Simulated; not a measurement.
According to r²SCAN (plane waves, PAW), ZrS$_{3}$ in the monoclinic phase (P2_1/m; Zr on 2e, S on 2e, S on 2e, S on 2e) relaxes to a = 5.185 Å, b = 3.650 Å, c = 9.247 Å, β = 97.4°. Its formation energy from the elements is -1.42 eV/atom, with no fitted shifts.

The Kohn–Sham gap is 1.49 eV (indirect).

Measured, for comparison: gap (eV) 1.91 [measured, cited; temperature not stated; phase assumed; as given in Joshua O Island, Aday J Molina-Mendoza, Mariam Barawi et al., 2D Materials (2017), arXiv:1702.01865] against 1.49 (no spin–orbit coupling). The calculation is for a static lattice.

The first step of the workflow began from a Materials Project structure, measured or hypothetical; the Crystallography Open Database copy checked does not list it. Whether it is the stable phase at ambient conditions was not checked. The r²SCAN relaxation kept the symmetry of its start; its stability against distortions is not shown here. No spin polarisation was allowed. A crystal of weakly bound layers computed without a dispersion correction: the cell and the soft elastic constants depend strongly on that. The references are the lowest solids computed at this level, not always the standard phases. Scalar-relativistic: spin–orbit coupling is off unless named, which matters more the heavier the elements.

Potentials: the earlier of the program's two PAW sets. The files were generated under PBE; for other functionals the program regenerates the frozen cores, and for LDA and PBEsol the local potential too.
